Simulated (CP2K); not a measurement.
# CH4O (methanol) at PM6

What is the energy change on altering one bond length of CH4O (methanol) at PM6? 

The calculation is run with CP2K 2026.2.

1 further run of the same task is left out (it didn't finish).

**Experimental background.**

From NIST CCCBDB, for the gas: dipole moment 1.7 D.

How close the calculation comes is told below.

**1. The molecule**

CH4O: 6 atoms, total charge 0, spin state singlet. As SMILES, `CO`. The coordinates come from a PBE0-D4/def2-TZVP relaxation.

Bond lengths: C1–O2 1.409 Å, C1–H3 1.090 Å, C1–H4 1.097 Å, C1–H5 1.097 Å, O2–H6 0.959 Å. Angles: C1–O2–H6 108.5°, O2–C1–H3 107.0°, O2–C1–H4 112.4°, O2–C1–H5 112.4°, H3–C1–H4 108.1°, H3–C1–H5 108.1°, H4–C1–H5 108.6°.

**2. A single-point energy at PM6**

Contents of calc.inp:

```
&GLOBAL
  PROJECT_NAME calc
  RUN_TYPE ENERGY
  PRINT_LEVEL MEDIUM
&END GLOBAL
&FORCE_EVAL
  METHOD QUICKSTEP
  &DFT
    &QS
      METHOD PM6
      EPS_DEFAULT 1.0E-10
      &SE
        &COULOMB
          CUTOFF [angstrom] 50
          RC_RANGE [angstrom] 0
        &END COULOMB
        &EXCHANGE
          CUTOFF [angstrom] 50
          RC_RANGE [angstrom] 0
        &END EXCHANGE
      &END SE
    &END QS
    ! cluster boundary conditions
    &POISSON
      PERIODIC NONE
      POISSON_SOLVER ANALYTIC
    &END POISSON
    &SCF
      SCF_GUESS ATOMIC
      EPS_SCF 1.0E-07
      MAX_SCF 150
      &DIAGONALIZATION
        ALGORITHM STANDARD
      &END DIAGONALIZATION
      &MIXING
        METHOD DIRECT_P_MIXING
        ALPHA 0.4
      &END MIXING
    &END SCF
    ! extra output
    &PRINT
      &MOMENTS
        PERIODIC F
        REFERENCE COM
        MAX_MOMENT 1
      &END MOMENTS
      &MO ON
        ENERGIES T
        OCCUPATION_NUMBERS T
        NDIGITS 6
        &EACH
          QS_SCF 0
        &END EACH
        ADD_LAST NUMERIC
      &END MO
      &HIRSHFELD OFF
      &END HIRSHFELD
    &END PRINT
  &END DFT
  ! atoms, cell and kinds
  &SUBSYS
    &CELL
      ABC 11.7 12 12.2
      PERIODIC NONE
    &END CELL
    &COORD
      UNIT bohr
      C     -0.1670518    -0.3919292    -0.5209975
      O     -0.3118048     0.5980983     1.9466069
      H     -1.6340462    -1.8300108    -0.6820022
      H      1.6606913    -1.2918168    -0.9055568
      H     -0.5153283     1.0476642    -1.9717402
      H      0.9677287     1.8679943     2.1336898
    &END COORD
    &TOPOLOGY
      &CENTER_COORDINATES
      &END CENTER_COORDINATES
    &END TOPOLOGY
  &END SUBSYS
&END FORCE_EVAL
```

Command:

```bash
$ OMP_NUM_THREADS=1 cp2k.psmp -i calc.inp > calc.out 2>&1
```

The log of the run:

```text
CP2K| version string:                                       CP2K version 2026.2
[...]
 GLOBAL| Method name                                                        CP2K
[...]
 GLOBAL| Run type                                                         ENERGY
[...]
                             - Atoms:                                          6
[...]
                             - Spherical basis functions:                     12
[...]
 Number of electrons:                                                         14
[...]
     1 P_Mix/Diag. 0.40E+00    0.0     0.75540988       -13.6431781390 -1.36E+01
[...]
    17 DIIS/Diag.  0.32E-07    0.0     0.00000004       -17.2136751231 -1.28E-13
  *** SCF run converged in    17 steps ***
  Core-core repulsion energy [eV]:                            564.14883214206975
  Core Hamiltonian energy [eV]:                              -776.58552204662010
  Two-electron integral energy [eV]:                         -511.94246290576012
  Electronic energy [eV]:                                   -1032.55675349950025
  Total energy [eV]:                                         -468.40792135743038
  Atomic reference energy [eV]:                               466.34726918639365
  Heat of formation [kcal/mol]:                               -47.51977172008180
[...]
 SE_DIPOLE| Moment [Debye]         -1.16632552      -0.32119909       1.66428911
 SE_DIPOLE| Derivative [a.u.]       0.00000000       0.00000000       0.00000000
 ENERGY| Total FORCE_EVAL ( QS ) energy [hartree]            -17.213675123125810
[...]
```

It took 0.28 s on 1 thread of Arm Neoverse V1, shared host.

**3. The distorted shape at the same level**

Edit calc.inp of step 2 so:

```diff
@@ -6,3 +6,3 @@
 &FORCE_EVAL
-  METHOD QUICKSTEP
+  METHOD Quickstep
   &DFT
@@ -22,3 +22,2 @@
     &END QS
-    ! cluster boundary conditions
     &POISSON
@@ -39,3 +38,2 @@
     &END SCF
-    ! extra output
     &PRINT
@@ -59,6 +57,5 @@
   &END DFT
-  ! atoms, cell and kinds
   &SUBSYS
     &CELL
-      ABC 11.7 12 12.2
+      ABC 11.7 12.2 12.2
       PERIODIC NONE
@@ -67,7 +64,7 @@
       UNIT bohr
-      C     -0.1670518    -0.3919292    -0.5209975
-      O     -0.3118048     0.5980983     1.9466069
-      H     -1.6340462    -1.8300108    -0.6820022
-      H      1.6606913    -1.2918168    -0.9055568
-      H     -0.5153283     1.0476642    -1.9717402
+      C     -0.5508930    -0.7728791    -0.5771205
+      O     -0.6956460     0.2171484     1.8904839
+      H     -2.0178874    -2.2109607    -0.7381251
+      H      1.2768501    -1.6727667    -0.9616797
+      H     -0.8991695     0.6667143    -2.0278632
       H      0.9677287     1.8679943     2.1336898
```

Command:

```bash
$ OMP_NUM_THREADS=1 cp2k.psmp -i calc.inp -o calc.out
```

The log of the run:

```text
CP2K| version string:                                       CP2K version 2026.2
[...]
 GLOBAL| Method name                                                        CP2K
[...]
 GLOBAL| Run type                                                         ENERGY
[...]
                             - Atoms:                                          6
[...]
                             - Spherical basis functions:                     12
[...]
 Number of electrons:                                                         14
[...]
     1 P_Mix/Diag. 0.40E+00    0.0     0.75503749       -13.8060968024 -1.38E+01
[...]
    17 DIIS/Diag.  0.55E-07    0.0     0.00000007       -17.1874428211 -2.74E-13
  *** SCF run converged in    17 steps ***
  Core-core repulsion energy [eV]:                            549.76679909127040
  Core Hamiltonian energy [eV]:                              -773.57663736389338
  Two-electron integral energy [eV]:                         -487.76853168963447
  Electronic energy [eV]:                                   -1017.46090320871053
  Total energy [eV]:                                         -467.69410411744019
  Atomic reference energy [eV]:                               466.34726918639365
  Heat of formation [kcal/mol]:                               -31.05875380985103
[...]
 SE_DIPOLE| Moment [Debye]         -1.51625401      -0.73564534       1.46549891
 SE_DIPOLE| Derivative [a.u.]       0.00000000       0.00000000       0.00000000
 ENERGY| Total FORCE_EVAL ( QS ) energy [hartree]            -17.187442821095416
[...]
```

Wall time 0.3 s (1 thread of Arm Neoverse V1, shared host).

**4. Results**

Level: PM6.

| quantity | value |
| --- | --- |
| first shape: total energy | -17.21368 Eh |
| first shape: dipole moment | 2.06 D |
| first shape: HOMO energy | -10.53 eV |
| first shape: heat of formation | -47.5 kcal/mol |
| distorted shape: total energy | -17.18744 Eh |
| distorted shape: dipole moment | 2.23 D |
| distorted shape: HOMO energy | -10.04 eV |
| distorted shape: heat of formation | -31.1 kcal/mol |
| energy change with the O2–H6 bond stretched from 0.959 to 1.247 Å | 0.714 eV |

What this shows: With the O2–H6 bond stretched from 0.959 to 1.247 Å the energy rises by 0.71 eV (68.9 kJ/mol). The first shape isn't relaxed at this level, so the change isn't measured from a minimum. The measured dipole moment is 1.70 D (NIST CCCBDB); the computed value is 0.36 D (21 %) too high.
